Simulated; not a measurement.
# SiH₅ (doublet): one geometry, many settings at distance H1–H2 along a hydrogen transfer = 1.341 Å

Aim: run SiH₅ (doublet) at one geometry under a spread of methods and options, and see what each costs and gives.

Computed with an electronic-structure code, Gaussian basis. Level: the settings change from run to run.

5 further runs of the same task are left out: 5 that didn't finish.

## (1) What is computed

The geometry derives from fragments relaxed apart (PBE0/def2-TZVP) and kept rigid, so it is no stationary point. A hydrogen atom is moved between rigid fragments.

6 atoms, charge 0, spin multiplicity 2.

Atoms are counted from 1 here; the program's logs count them from 0.

Bond lengths: H2–Si3 1.440 Å, Si3–H4 1.486 Å, Si3–H5 1.486 Å, Si3–H6 1.486 Å. Angles: H2–Si3–H4 107.6°, H2–Si3–H5 107.6°, H2–Si3–H6 107.6°, H4–Si3–H5 111.3°, H4–Si3–H6 111.3°, H5–Si3–H6 111.3°.

Geometry (Å):

```xyz
6
charge 0, multiplicity 2
H    -2.6936    0.0000    0.0000
H    -1.3526    0.0000    0.0000
Si    0.0874    0.0000    0.0000
H     0.5373   -1.4163    0.0000
H     0.5373    0.7081   -1.2265
H     0.5373    0.7081    1.2265
```

## (2) CCSD(T) on ROHF/6-31G

Input file in.yaml:

```yaml
crystal:
  periodic: [false, false, false]
  atoms:
    - {symbol: H, position_ang: [-2.693638, 0.000000, -0.000002]}
    - {symbol: H, position_ang: [-1.352638, 0.000000, -0.000001]}
    - {symbol: Si, position_ang: [0.087362, 0.000000, 0.000000]}
    - {symbol: H, position_ang: [0.537336, -1.416253, 0.000001]}
    - {symbol: H, position_ang: [0.537336, 0.708126, -1.226511]}
    - {symbol: H, position_ang: [0.537335, 0.708127, 1.226511]}
basis:
  gaussian: {orbitals: 6-31G}
magnetization: {spin_polarized: false, initial_magnetization: 1}
correlation: {method: ccsd_t, electrons: valence}
```

Started as:

```sh
> dft run in.yaml --threads 1 --pin off --events-out ev --progress --plain --max-ram 2393MiB
```

The log of the run:

```text
Functional definition: HF
  name "HF"
  cite "Fock, Z. Phys. 61, 126 (1930) doi:10.1007/BF01340294"
  parent pbe
  exchange = exact_x
  correlation = 0
300 factors; integrals over basis functions are off by at most 4.1e-4 eV
mean field evaluation 1: about -7935.3535 eV, gradient 8.6e0 eV
mean field evaluation 2: about -7935.3575 eV, gradient 8.6e0 eV
mean field evaluation 4: about -7936.2671 eV, gradient 6.8e-1 eV
mean field evaluation 8: about -7936.2744 eV, gradient 8.0e-6 eV
mean field evaluation 16: about -7936.2691 eV, gradient 2.7e-2 eV
mean field -7936.27437995 eV, -291.6527040631 hartree, gradient 1.3e-6 eV, S^2 0.750000; 0 other end points of the search recorded, 0 dependent functions left out
5 core orbitals not correlated: weight in the atoms' cores, before any rotation towards them, 1.000 or more for the frozen orbitals, at most 0.000 for the correlated occupied ones
reference -7936.27437995 eV, -291.6527040631 hartree; 5, 4 occupied and 13, 14 virtual orbitals, 300 factors
second order -1.71058684 eV of doubles, -0.02614502 eV of singles
cycle   1  -2.17621740 eV  change   -4.4e-1 eV  update   5.4e-2
cycle   2  -2.39060852 eV  change   -2.1e-1 eV  update   2.3e-2
cycle   3  -2.39912613 eV  change   -8.5e-3 eV  update   6.3e-3
cycle   4  -2.40100874 eV  change   -1.9e-3 eV  update   2.5e-3
cycle   5  -2.40111437 eV  change   -1.1e-4 eV  update   9.4e-4
cycle   6  -2.40124516 eV  change   -1.3e-4 eV  update   3.3e-4
cycle   7  -2.40138840 eV  change   -1.4e-4 eV  update   9.2e-5
cycle   8  -2.40136943 eV  change    1.9e-5 eV  update   4.0e-5
cycle   9  -2.40134703 eV  change    2.2e-5 eV  update   1.7e-5
cycle  10  -2.40135600 eV  change   -9.0e-6 eV  update   6.4e-6
perturbative correction -0.02454939 eV, -0.0009021733 hartree
Total energy: -7938.70028533 eV, -291.7418544417 hartree
```

Wall time 0.93 s (1 thread of Intel Xeon Platinum 8259CL at 2.50GHz, shared host).

From the report: correlation -2.4259 eV; T1 0.016; largest double amplitude 0.04.

## (3) CASSCF(1,9)/6-31G

in.yaml, as its differences from that of step 2:

```diff
@@ -10,4 +10,5 @@
 basis:
-  gaussian: {orbitals: 6-31G}
+  gaussian: {orbitals: 6-31G, fitting: {mean_field: def2-universal-jkfit}}
 magnetization: {spin_polarized: false, initial_magnetization: 1}
-correlation: {method: ccsd_t, electrons: valence}
+correlation: {active_space: {window: {electrons: 1, orbitals: 9}, states: [{multiplicity: 2, weights: [1, 1, 1]}]}}
+output: {forces: true}
```

Same command.

The log of the run:

```text
Functional definition: HF
  name "HF"
  cite "Fock, Z. Phys. 61, 126 (1930) doi:10.1007/BF01340294"
  parent pbe
  exchange = exact_x
  correlation = 0
218 factors; integrals over basis functions are off by at most 1.1e-1 eV
mean field evaluation 1: about -7935.3584 eV, gradient 8.6e0 eV
mean field evaluation 2: about -7936.1271 eV, gradient 3.0e0 eV
mean field evaluation 4: about -7936.2740 eV, gradient 2.0e-1 eV
mean field -7936.27427997 eV, -291.6527003888 hartree, gradient 6.1e-7 eV, S^2 0.750000; 0 other end points of the search recorded, 0 dependent functions left out
reference -7936.27427997 eV, -291.6527003888 hartree; 10, 9 occupied and 13, 14 virtual orbitals, 218 factors
state -7935.41731996 eV, -291.6212076896 hartree
state -7927.67644612 eV, -291.3367358227 hartree
state -7927.51923627 eV, -291.3309584672 hartree
the calculation of the forces begins
Total energy: -7930.20433411 eV, -291.4296339932 hartree
Atom 0 at    -2.693638     0.000000    -0.000002 Å, force     3.309669     0.027214     0.000001 eV/Å
Atom 1 at    -1.352638     0.000000    -0.000001 Å, force    -6.456761    -0.002109    -0.000003 eV/Å
Atom 2 at     0.087362     0.000000     0.000000 Å, force     4.265266     0.889116    -0.000015 eV/Å
Atom 3 at     0.537336    -1.416253     0.000001 Å, force    -0.144883    -0.567740     0.000009 eV/Å
Atom 4 at     0.537336     0.708126    -1.226511 Å, force    -0.486648    -0.173238    -0.522415 eV/Å
Atom 5 at     0.537335     0.708127     1.226511 Å, force    -0.486642    -0.173243     0.522423 eV/Å
Dipole moment:    -0.728079    -0.093148     0.000001 e Å
```

Wall time 0.69 s (1 thread of Intel Xeon Platinum 8259CL at 2.50GHz, shared host).

From the report: 9 determinants; active occupations (of the averaged states) 0.33, 0.33, 0.33, 0.00, 0.00, 0.00, 0.00, 0.00, 0.00.

## (4) MRCISD+Q(7,4)/def2-mTZVP

in.yaml, as its differences from that of step 3:

```diff
@@ -10,5 +10,5 @@
 basis:
-  gaussian: {orbitals: 6-31G, fitting: {mean_field: def2-universal-jkfit}}
+  gaussian: {orbitals: def2-mTZVP}
 magnetization: {spin_polarized: false, initial_magnetization: 1}
-correlation: {active_space: {window: {electrons: 1, orbitals: 9}, states: [{multiplicity: 2, weights: [1, 1, 1]}]}}
-output: {forces: true}
+correlation: {method: fic_mrcisd_q, electrons: outside_noble_gas, active_space: {window: {electrons: 7, orbitals: 4}}}
+scf: {lower_state_search: light}
```

Same command.

The log of the run:

```text
Functional definition: HF
  name "HF"
  cite "Fock, Z. Phys. 61, 126 (1930) doi:10.1007/BF01340294"
  parent pbe
  exchange = exact_x
  correlation = 0
366 factors; integrals over basis functions are off by at most 7.5e-4 eV
mean field evaluation 1: about -7936.8473 eV, gradient 1.1e1 eV
mean field evaluation 2: about -7936.8472 eV, gradient 1.1e1 eV
mean field evaluation 4: about -7938.1307 eV, gradient 8.2e-1 eV
mean field evaluation 8: about -7938.1394 eV, gradient 4.3e-4 eV
mean field -7938.13943112 eV, -291.7212434297 hartree, gradient 8.1e-7 eV, S^2 0.750000; 0 other end points of the search recorded, 0 dependent functions left out
reference -7938.13943112 eV, -291.7212434297 hartree; 10, 9 occupied and 27, 28 virtual orbitals, 366 factors
state -7938.13943112 eV, -291.7212434297 hartree
contracted CI cycle   1: correlation 0.00000000 eV, 0.0000000000 hartree, residual 1.31e1 eV
contracted CI cycle   2: correlation -2.79298444 eV, -0.1026402850 hartree, residual 2.57e0 eV
contracted CI cycle   3: correlation -2.92205336 eV, -0.1073834803 hartree, residual 7.20e-1 eV
contracted CI cycle   4: correlation -2.93104725 eV, -0.1077139996 hartree, residual 1.88e-1 eV
contracted CI cycle   5: correlation -2.93159274 eV, -0.1077340459 hartree, residual 4.56e-2 eV
contracted CI cycle   6: correlation -2.93162692 eV, -0.1077353022 hartree, residual 1.19e-2 eV
contracted CI cycle   7: correlation -2.93162890 eV, -0.1077353749 hartree, residual 2.95e-3 eV
contracted CI cycle   8: correlation -2.93162903 eV, -0.1077353798 hartree, residual 6.77e-4 eV
state -7938.13943112 eV, -291.7212434297 hartree; corrected -7941.26453377 eV, -291.8360888338 hartree
WARN: 3 active orbitals are nearly empty or full. The corrections depend on them more than the energy does, and are more stable in an active space without them
Total energy: -7941.26453377 eV, -291.8360888338 hartree
```

It took 1 s on 1 thread of Intel Xeon Platinum 8259CL at 2.50GHz, shared host.

From the report: 3 determinants; active occupations 2.00, 2.00, 2.00, 1.00. The report marks this result as in doubt.

## (5) CCSD(T) on UHF/6-31G

in.yaml, as its differences from that of step 4:

```diff
@@ -10,5 +10,5 @@
 basis:
-  gaussian: {orbitals: def2-mTZVP}
-magnetization: {spin_polarized: false, initial_magnetization: 1}
-correlation: {method: fic_mrcisd_q, electrons: outside_noble_gas, active_space: {window: {electrons: 7, orbitals: 4}}}
-scf: {lower_state_search: light}
+  gaussian: {orbitals: 6-31G}
+magnetization: {spin_polarized: true, initial_magnetization: 1}
+correlation: {method: ccsd_t, electrons: valence}
+scf: {lower_state_search: full}
```

Same command.

The log of the run:

```text
Functional definition: HF
  name "HF"
  cite "Fock, Z. Phys. 61, 126 (1930) doi:10.1007/BF01340294"
  parent pbe
  exchange = exact_x
  correlation = 0
300 factors; integrals over basis functions are off by at most 4.1e-4 eV
mean field evaluation 1: about -7935.3672 eV, gradient 7.4e0 eV
mean field evaluation 2: about -7935.3713 eV, gradient 7.4e0 eV
mean field evaluation 4: about -7936.3011 eV, gradient 9.3e-1 eV
mean field evaluation 8: about -7936.3217 eV, gradient 5.5e-3 eV
mean field evaluation 16: about -7935.9170 eV, gradient 5.8e0 eV
mean field evaluation 32: about -7936.3109 eV, gradient 4.5e-1 eV
mean field -7936.32174442 eV, -291.6544446752 hartree, gradient 7.4e-6 eV, S^2 0.756636; 2 other end points of the search recorded, 0 dependent functions left out
5 core orbitals not correlated: weight in the atoms' cores, before any rotation towards them, 1.000 or more for the frozen orbitals, at most 0.000 for the correlated occupied ones
reference -7936.32174442 eV, -291.6544446752 hartree; 5, 4 occupied and 13, 14 virtual orbitals, 300 factors
second order -1.69911733 eV of doubles, -0.00000000 eV of singles
cycle   1  -2.13268855 eV  change   -4.3e-1 eV  update   5.3e-2
cycle   2  -2.34347387 eV  change   -2.1e-1 eV  update   2.2e-2
cycle   3  -2.35177986 eV  change   -8.3e-3 eV  update   5.5e-3
cycle   4  -2.35370004 eV  change   -1.9e-3 eV  update   2.2e-3
cycle   5  -2.35396628 eV  change   -2.7e-4 eV  update   9.3e-4
cycle   6  -2.35413283 eV  change   -1.7e-4 eV  update   3.3e-4
cycle   7  -2.35425571 eV  change   -1.2e-4 eV  update   7.8e-5
cycle   8  -2.35420105 eV  change    5.5e-5 eV  update   3.0e-5
cycle   9  -2.35419687 eV  change    4.2e-6 eV  update   1.2e-5
cycle  10  -2.35420199 eV  change   -5.1e-6 eV  update   5.5e-6
perturbative correction -0.02436332 eV, -0.0008953354 hartree
Total energy: -7938.70030972 eV, -291.7418553380 hartree
```

It took 0.63 s on 1 thread of Intel Xeon Platinum 8259CL at 2.50GHz, shared host.

From the report: ⟨S²⟩ of the determinant 0.757 (pure doublet: 0.75); correlation -2.3786 eV; T1 0.010; largest double amplitude 0.04.

## (6) BCCD on ROHF/6-31G

in.yaml, as its differences from that of step 5:

```diff
@@ -10,5 +10,4 @@
 basis:
-  gaussian: {orbitals: 6-31G}
-magnetization: {spin_polarized: true, initial_magnetization: 1}
-correlation: {method: ccsd_t, electrons: valence}
-scf: {lower_state_search: full}
+  gaussian: {orbitals: 6-31G, point_charges: [{charge: 1.00, position_ang: [5.266, -0.155, 0.648]}]}
+magnetization: {spin_polarized: false, initial_magnetization: 1}
+correlation: {method: bccd, electrons: outside_noble_gas}
```

Same command.

The log of the run:

```text
Functional definition: HF
  name "HF"
  cite "Fock, Z. Phys. 61, 126 (1930) doi:10.1007/BF01340294"
  parent pbe
  exchange = exact_x
  correlation = 0
300 factors; integrals over basis functions are off by at most 4.1e-4 eV
mean field evaluation 1: about -7935.3185 eV, gradient 8.6e0 eV
mean field evaluation 2: about -7935.3224 eV, gradient 8.6e0 eV
mean field evaluation 4: about -7936.2560 eV, gradient 6.2e-1 eV
mean field evaluation 8: about -7936.2614 eV, gradient 8.0e-7 eV
mean field -7936.26137171 eV, -291.6522260192 hartree, gradient 2.2e-6 eV, S^2 0.750000; 0 other end points of the search recorded, 0 dependent functions left out
mean field evaluation 16: about -7935.3435 eV, gradient 7.4e0 eV
5 core orbitals not correlated: weight in the atoms' cores, before any rotation towards them, 1.000 or more for the frozen orbitals, at most 0.000 for the correlated occupied ones
reference -7936.26137171 eV, -291.6522260192 hartree; 5, 4 occupied and 13, 14 virtual orbitals, 300 factors
second order -1.71232459 eV of doubles, -0.02477360 eV of singles
cycle   1  -2.18608073 eV  change   -4.5e-1 eV  update   5.5e-2
cycle   2  -2.39669308 eV  change   -2.1e-1 eV  update   2.3e-2
cycle   3  -2.40189029 eV  change   -5.2e-3 eV  update   6.8e-3
cycle   4  -2.40317449 eV  change   -1.3e-3 eV  update   2.9e-3
cycle   5  -2.40273052 eV  change    4.4e-4 eV  update   1.0e-3
cycle   6  -2.40281322 eV  change   -8.3e-5 eV  update   3.7e-4
cycle   7  -2.40301265 eV  change   -2.0e-4 eV  update   1.0e-4
cycle   8  -2.40298729 eV  change    2.5e-5 eV  update   4.5e-5
cycle   9  -2.40297159 eV  change    1.6e-5 eV  update   1.9e-5
cycle  10  -2.40298435 eV  change   -1.3e-5 eV  update   6.9e-6
cycle  11  -2.40298809 eV  change   -3.7e-6 eV  update   2.6e-6
Total energy: -7938.66435980 eV, -291.7405342026 hartree
```

Wall time 0.42 s (1 thread of Intel Xeon Platinum 8259CL at 2.50GHz, shared host).

From the report: correlation -2.4030 eV; largest double amplitude 0.04.

## (7) NEVPT4(SD)(5,6)/6-31G

in.yaml, as its differences from that of step 6:

```diff
@@ -10,4 +10,5 @@
 basis:
-  gaussian: {orbitals: 6-31G, point_charges: [{charge: 1.00, position_ang: [5.266, -0.155, 0.648]}]}
+  gaussian: {orbitals: 6-31G}
 magnetization: {spin_polarized: false, initial_magnetization: 1}
-correlation: {method: bccd, electrons: outside_noble_gas}
+hamiltonian: {pseudopotentials: {relativity: scalar}}
+correlation: {method: fic_nevpt4_sd, electrons: valence, active_space: {window: {electrons: 5, orbitals: 6}}}
```

The command is unchanged.

The log of the run:

```text
Functional definition: HF
  name "HF"
  cite "Fock, Z. Phys. 61, 126 (1930) doi:10.1007/BF01340294"
  parent pbe
  exchange = exact_x
  correlation = 0
303 factors; integrals over basis functions are off by at most 4.0e-4 eV
mean field evaluation 1: about -7950.1782 eV, gradient 8.6e0 eV
mean field evaluation 2: about -7950.1822 eV, gradient 8.6e0 eV
mean field evaluation 4: about -7951.0917 eV, gradient 6.8e-1 eV
mean field evaluation 8: about -7951.0990 eV, gradient 8.1e-6 eV
mean field -7951.09900706 eV, -292.1974990611 hartree, gradient 1.3e-6 eV, S^2 0.750000; 0 other end points of the search recorded, 0 dependent functions left out
reference -7951.09900706 eV, -292.1974990611 hartree; 10, 9 occupied and 13, 14 virtual orbitals, 303 factors
state -7952.01848325 eV, -292.2312891877 hartree
state -7952.01848325 eV, -292.2312891877 hartree; corrected -7953.46662765 eV, -292.2845075127 hartree
state -7951.99621156 eV, -292.2304707183 hartree
state -7951.99621156 eV, -292.2304707183 hartree; corrected -7953.46054787 eV, -292.2842840851 hartree
state -7952.01848325 eV, -292.2312891877 hartree; corrected -7953.46662765 eV, -292.2845075127 hartree
2 active orbitals were swapped for others, from the solution at -7951.99619363 eV, -292.2304700593 hartree to that at -7952.01846828 eV, -292.2312886375 hartree; typed "places" are swapped only where nearly empty or full, and so, without "given_window_search", are "orbital_numbers", "shells" and a window whose orbitals a file names under [Active]
Total energy: -7953.46662765 eV, -292.2845075127 hartree
Relativity: scalar
```

Run time: 3.1 s. Hardware: 1 thread of Intel Xeon Platinum 8259CL at 2.50GHz, shared host.

From the report: 300 determinants; active occupations 1.98, 1.97, 1.00, 0.02, 0.02, 0.00.

## (8) The runs in one table

Where basis and cores are those of an earlier FCI/6-31G run (-7938.7104 eV), and the state is the same kind, the miss against it is given. † marks a result that the program doubts.

| level | correlated | functions | energy (eV) | from FCI (meV) | time |
| --- | --- | --- | --- | --- | --- |
| CCSD(T) on ROHF/6-31G | valence | 23 | -7938.7003 | 10.1 | 0.93 s |
| CASSCF(1,9)/6-31G (mean of several states) |  | 23 | -7930.2043 |  | 0.69 s |
| MRCISD+Q(7,4)/def2-mTZVP † | outside noble gas | 37 | -7941.2645 |  | 1 s |
| CCSD(T) on UHF/6-31G | valence | 23 | -7938.7003 | 10.0 | 0.63 s |
| BCCD on ROHF/6-31G (beside a point charge) | outside noble gas | 23 | -7938.6644 |  | 0.42 s |
| NEVPT4(SD)(5,6)/6-31G (relativity set) | valence | 23 | -7953.4666 |  | 3.1 s |

## (9) Results

| quantity | value |
| --- | --- |
| runs | 6 |
| quickest | BCCD on ROHF/6-31G (beside a point charge), 0.42 s |
| slowest | NEVPT4(SD)(5,6)/6-31G (relativity set), 3.1 s |

In words: Total energies in different bases, with other cores or another treatment of relativity can't be set against each other. NEVPT4(SD)(5,6)/6-31G (relativity set) took 7 times as long as BCCD on ROHF/6-31G (beside a point charge); the jobs differ in more than the method. Among the correlated runs with a miss given, it spans +10 to +10 meV.
